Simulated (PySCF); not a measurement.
# HNO (SMILES N=O) at B3LYP/def2-TZVPPD

What is the energy change on altering one bond length of HNO at B3LYP/def2-TZVPPD? Input form: a Python script.

The results are computed with PySCF 2.14.0.

5 further runs of the same task are left out: 5 set aside as unsound or not needed. Runs told in other sessions of the task aren't counted.

## 1. The structure to begin with

HNO has 3 atoms, charge 0, and is taken as a singlet. As SMILES, `N=O`. The coordinates come from a GFN2-xTB relaxation.

Bond lengths: N1–O2 1.201 Å, N1–H3 1.062 Å. Angles: O2–N1–H3 112.4°.

## 2. The energy at B3LYP/def2-TZVPPD

job.py reads:

```python
from pyscf import gto, dft

molecule = gto.Mole()
molecule.atom = '''
N   -0.275940   0.297220  -0.114780
O    0.768580   0.418030   0.466150
H   -0.492640  -0.715240  -0.351380
'''
molecule.verbose = 4
molecule.basis = 'def2-tzvppd'
molecule.max_memory = 1860
molecule.build()

myscf = dft.RKS(molecule, xc='b3lyp')
myscf.conv_tol = 1e-10
myscf.grids.level = 5
myscf.kernel()
if not myscf.converged:
    myscf = myscf.newton().run(myscf.mo_coeff, myscf.mo_occ)

e_final = myscf.e_tot
print('Final energy', e_final)
```

The run is started by

```
$ OMP_NUM_THREADS=1 python job.py
```

Standard output:

```text
PySCF version 2.14.0

[INPUT] num. atoms = 3
[INPUT] num. electrons = 16
[INPUT] charge = 0
[INPUT] spin (= nelec alpha-beta = 2S) = 0
[INPUT] symmetry False subgroup None
[INPUT] Mole.unit = angstrom
[INPUT] Symbol           X                Y                Z      unit          X                Y                Z       unit  Magmom
[INPUT]  1 N     -0.275940000000   0.297220000000  -0.114780000000 AA   -0.521451026812   0.561664398743  -0.216902764578 Bohr   0.0
[INPUT]  2 O      0.768580000000   0.418030000000   0.466150000000 AA    1.452405704818   0.789962211852   0.880895832966 Bohr   0.0
[INPUT]  3 H     -0.492640000000  -0.715240000000  -0.351380000000 AA   -0.930954678006  -1.351607713334  -0.664011965650 Bohr   0.0

nuclear repulsion = 30.4051266832744
number of shells = 34
number of NR pGTOs = 126
number of NR cGTOs = 94
basis = def2-tzvppd
ecp = {}

******** <class 'pyscf.dft.rks.RKS'> ********
method = RKS
initial guess = minao
damping factor = 0
level_shift factor = 0
DIIS = <class 'pyscf.scf.diis.CDIIS'>
diis_start_cycle = 1
diis_space = 8
diis_damp = 0
SCF conv_tol = 1e-10
SCF conv_tol_grad = None
SCF max_cycles = 50
direct_scf = True
direct_scf_tol = 1e-13
XC library pyscf.dft.libxc version 7.0.0
    S. Lehtola, C. Steigemann, M. J.T. Oliveira, and M. A.L. Marques.,  SoftwareX 7, 1–5 (2018)
XC functionals = b3lyp
    P. J. Stephens, F. J. Devlin, C. F. Chabalowski, and M. J. Frisch.,  J. Phys. Chem. 98, 11623 (1994)
radial grids:
    Treutler-Ahlrichs [JCP 102, 346 (1995); DOI:10.1063/1.469408] (M4) radial grids

becke partition: Becke, JCP 88, 2547 (1988); DOI:10.1063/1.454033
pruning grids: <function nwchem_prune>
grids dens level: 5
symmetrized grids: False
atomic radii adjust function: <function treutler_atomic_radii_adjust>
small_rho_cutoff = 0
Set gradient conv threshold to 1e-05
Initial guess from minao.
tot grids = 108632
init E= -130.715034453065
  HOMO = -0.244222475912537  LUMO = -0.161755233229293  gap/eV = 2.24405
cycle= 1 E= -130.453031336713  delta_E= 0.262  |g|= 0.651  |ddm|= 1.44
  HOMO = -0.178755907289478  LUMO = -0.0858710319145572  gap/eV = 2.52753
cycle= 2 E= -130.047114288025  delta_E= 0.406  |g|= 1.61  |ddm|= 0.95
  HOMO = -0.2520278771553  LUMO = -0.122925662247177  gap/eV = 3.51305
cycle= 3 E= -130.530852404756  delta_E= -0.484  |g|= 0.057  |ddm|= 0.676
  HOMO = -0.257155967532285  LUMO = -0.124437479015022  gap/eV = 3.61145
cycle= 4 E= -130.531378666006  delta_E= -0.000526  |g|= 0.0192  |ddm|= 0.0579
  HOMO = -0.253917785915654  LUMO = -0.120058632390084  gap/eV = 3.64249
cycle= 5 E= -130.531436498874  delta_E= -5.78e-05  |g|= 0.00828  |ddm|= 0.0218
  HOMO = -0.255216789568152  LUMO = -0.121406373367392  gap/eV = 3.64117
cycle= 6 E= -130.531450068709  delta_E= -1.36e-05  |g|= 0.00132  |ddm|= 0.0062
  HOMO = -0.25519992940319  LUMO = -0.12136028086455  gap/eV = 3.64196
cycle= 7 E= -130.531450397559  delta_E= -3.29e-07  |g|= 0.000184  |ddm|= 0.000885
  HOMO = -0.255215665669866  LUMO = -0.121374214031491  gap/eV = 3.64201
cycle= 8 E= -130.531450403081  delta_E= -5.52e-09  |g|= 3.16e-05  |ddm|= 0.000126
  HOMO = -0.255215183313801  LUMO = -0.121372592153264  gap/eV = 3.64204
cycle= 9 E= -130.531450403259  delta_E= -1.79e-10  |g|= 6e-06  |ddm|= 2.88e-05
  HOMO = -0.255215314348  LUMO = -0.121372725900265  gap/eV = 3.64204
cycle= 10 E= -130.531450403266  delta_E= -6.14e-12  |g|= 1.87e-07  |ddm|= 4.57e-06
  HOMO = -0.255215336920116  LUMO = -0.121372758975674  gap/eV = 3.64204
Extra cycle  E= -130.531450403266  delta_E= 1.14e-13  |g|= 2.97e-07  |ddm|= 2.66e-07
converged SCF energy = -130.531450403266
Final energy -130.53145040326552
```

Run time: 7.5 s. Hardware: 1 thread of Arm Neoverse V1, shared host; peak memory 0.44 GiB.

## 3. The distorted shape at the same level

job.py reads:

```python
from pyscf import gto, dft

molecule = gto.M(
    atom=[
    ('N', (-0.210931, 0.600954, -0.043801)),
    ('O', (0.833589, 0.721764, 0.537129)),
    ('H', (-0.492640, -0.715240, -0.351380)),
],
    basis='def2-tzvppd',
    max_memory=1860,
    verbose=4,
)

myscf = dft.RKS(molecule, xc='b3lyp')
myscf.conv_tol = 1e-10
myscf.grids.level = 5
myscf.kernel()
if not myscf.converged:
    myscf = myscf.newton().run(myscf.mo_coeff, myscf.mo_occ)

e_final = myscf.e_tot
print('Final energy', e_final)
```

The run is started by

```
$ OMP_NUM_THREADS=1 python job.py
```

Standard output:

```text
PySCF version 2.14.0

[INPUT] num. atoms = 3
[INPUT] num. electrons = 16
[INPUT] charge = 0
[INPUT] spin (= nelec alpha-beta = 2S) = 0
[INPUT] symmetry False subgroup None
[INPUT] Mole.unit = angstrom
[INPUT] Symbol           X                Y                Z      unit          X                Y                Z       unit  Magmom
[INPUT]  1 N     -0.210931000000   0.600954000000  -0.043801000000 AA   -0.398601821181   1.135638473462  -0.082771893982 Bohr   0.0
[INPUT]  2 O      0.833589000000   0.721764000000   0.537129000000 AA    1.575254910450   1.363936286571   1.015026703562 Bohr   0.0
[INPUT]  3 H     -0.492640000000  -0.715240000000  -0.351380000000 AA   -0.930954678006  -1.351607713334  -0.664011965650 Bohr   0.0

nuclear repulsion = 29.322289121986
number of shells = 34
number of NR pGTOs = 126
number of NR cGTOs = 94
basis = def2-tzvppd
ecp = {}

******** <class 'pyscf.dft.rks.RKS'> ********
method = RKS
initial guess = minao
damping factor = 0
level_shift factor = 0
DIIS = <class 'pyscf.scf.diis.CDIIS'>
diis_start_cycle = 1
diis_space = 8
diis_damp = 0
SCF conv_tol = 1e-10
SCF conv_tol_grad = None
SCF max_cycles = 50
direct_scf = True
direct_scf_tol = 1e-13
XC library pyscf.dft.libxc version 7.0.0
    S. Lehtola, C. Steigemann, M. J.T. Oliveira, and M. A.L. Marques.,  SoftwareX 7, 1–5 (2018)
XC functionals = b3lyp
    P. J. Stephens, F. J. Devlin, C. F. Chabalowski, and M. J. Frisch.,  J. Phys. Chem. 98, 11623 (1994)
radial grids:
    Treutler-Ahlrichs [JCP 102, 346 (1995); DOI:10.1063/1.469408] (M4) radial grids

becke partition: Becke, JCP 88, 2547 (1988); DOI:10.1063/1.454033
pruning grids: <function nwchem_prune>
grids dens level: 5
symmetrized grids: False
atomic radii adjust function: <function treutler_atomic_radii_adjust>
small_rho_cutoff = 0
Set gradient conv threshold to 1e-05
[... 1 set-up line as earlier in the session ...]
tot grids = 108632
init E= -130.58307649761
  HOMO = -0.230672301173172  LUMO = -0.148430907608358  gap/eV = 2.23790
cycle= 1 E= -130.413050246517  delta_E= 0.17  |g|= 0.707  |ddm|= 1.39
  HOMO = -0.215347872015109  LUMO = -0.110993125894932  gap/eV = 2.83964
cycle= 2 E= -129.716265582925  delta_E= 0.697  |g|= 2.06  |ddm|= 1.12
  HOMO = -0.268524287531655  LUMO = -0.146362027531787  gap/eV = 3.32420
cycle= 3 E= -130.502561600311  delta_E= -0.786  |g|= 0.0975  |ddm|= 0.876
  HOMO = -0.253605921977559  LUMO = -0.117152102103006  gap/eV = 3.71310
cycle= 4 E= -130.502904473358  delta_E= -0.000343  |g|= 0.0899  |ddm|= 0.144
  HOMO = -0.262505872134554  LUMO = -0.130613861073577  gap/eV = 3.58896
cycle= 5 E= -130.504971560412  delta_E= -0.00207  |g|= 0.0137  |ddm|= 0.0783
  HOMO = -0.26170728168438  LUMO = -0.12894416119758  gap/eV = 3.61267
cycle= 6 E= -130.505008968747  delta_E= -3.74e-05  |g|= 0.00215  |ddm|= 0.00908
  HOMO = -0.261745536563595  LUMO = -0.129059365255443  gap/eV = 3.61057
cycle= 7 E= -130.505010208347  delta_E= -1.24e-06  |g|= 0.000319  |ddm|= 0.00214
  HOMO = -0.261771576123444  LUMO = -0.12905642909525  gap/eV = 3.61136
cycle= 8 E= -130.505010238734  delta_E= -3.04e-08  |g|= 5.28e-05  |ddm|= 0.000284
  HOMO = -0.261766688430342  LUMO = -0.1290484364959  gap/eV = 3.61145
cycle= 9 E= -130.505010239329  delta_E= -5.95e-10  |g|= 1.28e-05  |ddm|= 4.46e-05
  HOMO = -0.261766558573612  LUMO = -0.129048565372933  gap/eV = 3.61144
cycle= 10 E= -130.50501023936  delta_E= -3.12e-11  |g|= 4.65e-07  |ddm|= 8.91e-06
  HOMO = -0.261766583511317  LUMO = -0.129048530826324  gap/eV = 3.61144
Extra cycle  E= -130.50501023936  delta_E= 3.41e-13  |g|= 3.9e-07  |ddm|= 8.19e-07
converged SCF energy = -130.50501023936
Final energy -130.50501023935965
```

Wall time 7.5 s (1 thread of Arm Neoverse V1, shared host); peak memory 0.44 GiB.

## 4. Results

Level: B3LYP/def2-TZVPPD.

| quantity | value |
| --- | --- |
| first shape: total energy | -130.53145 Eh |
| first shape: dipole moment | 1.69 D |
| first shape: HOMO energy | -6.94 eV |
| first shape: LUMO energy | -3.30 eV |
| first shape: HOMO–LUMO gap | 3.64 eV |
| distorted shape: total energy | -130.50501 Eh |
| distorted shape: dipole moment | 0.83 D |
| distorted shape: HOMO energy | -7.12 eV |
| distorted shape: LUMO energy | -3.51 eV |
| distorted shape: HOMO–LUMO gap | 3.61 eV |
| energy change with the N1–H3 bond stretched from 1.062 to 1.381 Å | 0.719 eV |

**Reading.** With the N1–H3 bond stretched from 1.062 to 1.381 Å the energy rises by 0.72 eV (16.6 kcal/mol). The first shape isn't relaxed at this level, so the change isn't measured from a minimum.
